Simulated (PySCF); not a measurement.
# One shape, several levels: H2O2 (SMILES OO)

Aim: a comparison of 6 runs (B2PLYP/STO-3G, M06-2X/STO-3G, SVWN5/STO-3G, MP2/STO-3G, CCSDT/STO-3G, UCCSD(T)/STO-3G) of H2O2. The job is set up through a Python script.

Program for the calculation: PySCF 2.14.0.

8 further runs of the same task are left out: 8 set aside as unsound or not needed.

**Experimental background.**

Hydrogen peroxide is a twisted chain in which a single O–O bond joins two hydroxyl groups turned out of a common plane. In the gas the O–O bond is 1.4518 ± 0.0006 Å long and the O–H bond 0.962 ± 0.001 Å, with an H–O–O angle of 100.0 ± 0.1° and a dihedral angle of 113.7 ± 0.2° [2]. These are equilibrium parameters, fitted to the rotational constants of HOOH, HOOD and DOOD after coupled-cluster corrections for vibration [2]. They can be compared directly with a computed minimum, though they are not wholly independent of theory.

The measured rotational constants describe the vibrating molecule. For the ground state of HOOH, A, B and C are 301730.35, 26168.41 and 25158.11 MHz, and for DOOD 165084.51, 23328.73 and 22018.50 MHz, all quoted from earlier work [2]. Vibrational averaging places them below the constants of the static equilibrium structure, so a calculation at the minimum should give larger ones.

The two hydroxyl groups can also tunnel through the trans barrier between mirror-image forms, which splits the ground state. In HOOD, studied by submillimetre and far-infrared spectroscopy in a flowing gas of mixed isotopologues at room temperature, the splitting is 173461.54 ± 0.02 MHz [2], or roughly 6 cm⁻¹. The fit includes interaction between the two sublevels and gives each its own constants: A, B and C are 212836.71, 24848.38 and 23397.99 MHz in the lower, and 212665.34, 24812.97 and 23447.92 MHz in the upper, with fit uncertainties below 0.1 MHz [2]. A static calculation has no such splitting; it appears only when the torsional motion is solved on the potential. It also depends strongly on isotope, and in HOOH is roughly twice as large.

The infrared bands belong to H₂O₂ in ices and are doubtful as frequencies of the free molecule. After electron-irradiated water ice had been warmed to 170 K and most of the water had sublimed, the residue showed the asymmetric bend at 1389 cm⁻¹, the symmetric bend at 1454 cm⁻¹ and their combination at 2848 cm⁻¹ [3]. In the crystalline water ice at 12 K the combination band lay at 2851 ± 2 cm⁻¹ and was about 45 cm⁻¹ wide [3]. Hydrogen bonding stiffens the bends, the asymmetric one most, and so puts them well above their gas-phase positions. H₂¹⁸O₂, formed at 10 K in an ice grown from acetylene, ¹⁸O₂ and hydrogen atoms, absorbed at 832 and 1384 cm⁻¹ in reflection–absorption spectra [1]; the lower band is probably the O–O stretch.

Sources

[1] "Formation of complex molecules in translucent clouds: Acetaldehyde, vinyl alcohol, ketene, and ethanol via nonenergetic processing of C2H2 ice" (2020, arXiv:2002.06971)
[2] "Accidental Interaction in the Torsional Spectrum of Singly Deuterated Hydrogen Peroxide HOOD" (2021, arXiv:2105.09186)
[3] "Formation of Hydrogen, Oxygen, and Hydrogen Peroxide in Electron Irradiated Crystalline Water Ice" (2005, arXiv:astro-ph/0511548)

The runs below aren't set against these values.

## Step 1: The system as given

The species is H2O2 (4 atoms), meant as a singlet with charge 0. As SMILES, `OO`. The O2–H4 distance was set to 1.447 Å, away from the relaxed value. At this shape a bond of the SMILES string is far longer than usual.

Bond lengths: O1–O2 1.426 Å, O1–H3 0.965 Å. Angles: O2–O1–H3 101.1°. A long bond or contact: O2–H4 1.447 Å.

## Step 2: A single-point energy at B2PLYP/STO-3G (run 1)

input.xyz reads:

```xyz
4
H2O2
O     -0.588706    -0.701807     0.486527
O     -0.053606     0.607693     0.662827
H      0.084494    -1.237707     0.923327
H      0.252100     0.969800    -0.704900
```

calc.py reads:

```python
from pyscf import gto, dft, mp

mol = gto.M(
    atom='input.xyz',
    verbose=4,
    max_memory=1860,
    spin=0,
    basis='sto-3g',
)

myscf = dft.RKS(mol, xc='0.53*HF + 0.47*B88, 0.73*LYP')
myscf.grids.level = 5
myscf.conv_tol = 1e-10
myscf.kernel()
if not myscf.converged:
    myscf = myscf.newton().run(myscf.mo_coeff, myscf.mo_occ)

pt = mp.MP2(myscf, frozen=2).run()
e_tot = myscf.e_tot + 0.27 * pt.e_corr
print('PT2 part  %.8f' % (0.27 * pt.e_corr))
print(f'total energy: {e_tot:.8f} hartree')
```

The run is started by

```
$ OMP_NUM_THREADS=1 python calc.py
```

Standard output:

```text
PySCF version 2.14.0

[... 72 lines left out ...]
converged SCF energy = -149.141413851209
[... 1 line left out ...]
******** <class 'pyscf.mp.mp2.RMP2'> ********
nocc = 7, nmo = 10
frozen orbitals 2
E(RMP2) = -149.290809927015  E_corr = -0.149396075805421
E(SCS-RMP2) = -149.309011270304  E_corr = -0.167597419094627
E_corr(same-spin) = -0.0134744675444749
E_corr(oppo-spin) = -0.135921608260946
PT2 part  -0.04033694
total energy: -149.18175079 hartree
```

Run time: 1.6 s. Hardware: 1 thread of Arm Neoverse V2, shared host; peak memory 0.17 GiB.

## Step 3: The energy at M06-2X/STO-3G (run 2)

calc.py reads:

```python
from pyscf import gto, dft

mol = gto.M(
    atom='O -0.588706 -0.701807 0.486527; O -0.053606 0.607693 0.662827; H 0.084494 -1.237707 0.923327; H 0.252100 0.969800 -0.704900',
    charge=0,
    verbose=3,
    max_memory=1860,
    basis='sto-3g',
)

mf = dft.RKS(mol, xc='m06-2x')
mf.conv_tol = 1e-10
mf.grids.level = 5
mf.kernel()
if not mf.converged:
    mf = mf.newton().run(mf.mo_coeff, mf.mo_occ)

etot = mf.e_tot
print(f'total energy: {etot:.8f} hartree')
```

The run is started by

```
$ OMP_NUM_THREADS=1 python calc.py
```

Standard output:

```text
converged SCF energy = -149.371243184916
total energy: -149.37124318 hartree
```

Run time: 2.2 s. Hardware: 1 thread of Arm Neoverse V2, shared host; peak memory 0.17 GiB.

## Step 4: The energy at SVWN5/STO-3G (run 3)

input.py reads:

```python
from pyscf import gto, dft

mol = gto.Mole()
mol.atom = [
    ('O', (-0.588706, -0.701807, 0.486527)),
    ('O', (-0.053606, 0.607693, 0.662827)),
    ('H', (0.084494, -1.237707, 0.923327)),
    ('H', (0.252100, 0.969800, -0.704900)),
]
mol.charge = 0
mol.spin = 0
mol.basis = 'sto-3g'
mol.verbose = 3
mol.max_memory = 1860
mol.build()

calc0 = dft.RKS(mol)
calc0.xc = 'svwn'
calc0.grids.level = 5
calc0.conv_tol = 1e-10
calc0.kernel()
if not calc0.converged:
    calc0 = calc0.newton().run(calc0.mo_coeff, calc0.mo_occ)

energy = calc0.e_tot
print('E = %.10f Eh' % energy)
```

The run is started by

```
$ OMP_NUM_THREADS=1 python input.py
```

Standard output:

```text
converged SCF energy = -148.274938078674
E = -148.2749380787 Eh
```

Wall time 1.3 s (1 thread of Arm Neoverse V2, shared host); peak memory 0.13 GiB.

Runs 4 to 5 aren't shown in full; the table further down has their settings and results.

## Step 5: The energy at UCCSD(T)/STO-3G (run 6)

calc.py reads:

```python
from pyscf import gto, cc

mol = gto.M(
    atom=[
    ('O', (-0.588706, -0.701807, 0.486527)),
    ('O', (-0.053606, 0.607693, 0.662827)),
    ('H', (0.084494, -1.237707, 0.923327)),
    ('H', (0.252100, 0.969800, -0.704900)),
],
    spin=0,
    max_memory=1860,
    verbose=3,
    basis='sto-3g',
)

hf = mol.UHF()
hf.conv_tol = 1e-10
hf.kernel()
if not hf.converged:
    hf = hf.newton().run(hf.mo_coeff, hf.mo_occ)
for _ in range(3):
    mo, _, stable, _ = hf.stability(return_status=True)
    if stable:
        break
    hf.kernel(hf.make_rdm1(mo, hf.mo_occ))

mycc = cc.CCSD(hf, frozen=2)
mycc.kernel()
e_t = mycc.ccsd_t()
etot = mycc.e_tot + e_t
print('E(%s) = %.9f' % ('CCSD(T)', etot))
```

The run is started by

```
$ OMP_NUM_THREADS=1 python calc.py
```

Standard output:

```text
converged SCF energy = -148.657072260165  <S^2> = 5.2150995e-10  2S+1 = 1
<class 'pyscf.scf.uhf.UHF'> wavefunction has an internal instability
converged SCF energy = -148.677974432535  <S^2> = 0.53521454  2S+1 = 1.7722466
<class 'pyscf.scf.uhf.UHF'> wavefunction is stable in the internal stability analysis
E(UCCSD) = -148.8131867910744  E_corr = -0.1352123585391217
UCCSD(T) correction = -0.00145475935330882
E(CCSD(T)) = -148.814641550
```

It took 0.82 s on 1 thread of Arm Neoverse V2, shared host; peak memory 0.12 GiB.

## Step 6: All runs side by side

| run | level | frozen core orbitals | integration grid | energy (Eh) | dipole moment (D) of the reference | HOMO energy (eV) | LUMO energy (eV) | wall time |
| --- | --- | --- | --- | --- | --- | --- | --- | --- |
| 1 | B2PLYP/STO-3G | 2 | 5 | -149.181751 | 1.35 | -6.16 | 4.36 | 1.6 s |
| 2 | M06-2X/STO-3G | – | 5 | -149.371243 | 1.36 | -5.93 | 3.94 | 2.2 s |
| 3 | SVWN5/STO-3G | – | 5 | -148.274938 | 1.37 | -1.47 | 1.67 | 1.3 s |
| 4 | MP2/STO-3G | 2 | – | -148.765874 | 1.39 | -9.30 | 7.58 | 0.6 s |
| 5 | CCSDT/STO-3G | 2 | – | -148.815522 | 1.39 | -9.30 | 7.58 | 0.84 s |
| 6 | UCCSD(T)/STO-3G | 2 | – | -148.814642 | 1.34 | -9.85 | 9.62 | 0.82 s |

## Step 7: Outcome

| quantity | value |
| --- | --- |
| run 6: total energy | -148.81464 Eh |
| run 6: dipole moment (Hartree–Fock density) | 1.34 D |
| run 6: HOMO energy (Hartree–Fock orbitals) | -9.85 eV |
| run 6: LUMO energy (Hartree–Fock orbitals) | 9.62 eV |
| run 6: HOMO–LUMO gap (Hartree–Fock orbitals) | 19.47 eV |
| run 6: correlation energy (2 core orbitals frozen) | -136.7 mEh |
| run 6: (T) correction | -1.45 mEh |
| run 6: ⟨S²⟩ of the reference determinant | 0.535 |
| run 6: T1 diagnostic | 0.075 |

Over runs 1, 2, 3 the dipole moment (its size) runs from 1.35 D (B2PLYP/STO-3G) to 1.37 D (SVWN5/STO-3G). A double hybrid's value is that of its SCF part. Over runs 1, 2, 3 the HOMO–LUMO gap runs from 3.14 eV (SVWN5/STO-3G) to 10.53 eV (B2PLYP/STO-3G). Totals of different functionals can't be ranked against each other. In runs 1, 2, 3, 4, 5, 6 the basis is minimal, so the values are rough. Spin contamination of the reference: run 6 ⟨S²⟩ = 0.54. All runs together took 7.4 s, the longest 2.2 s.
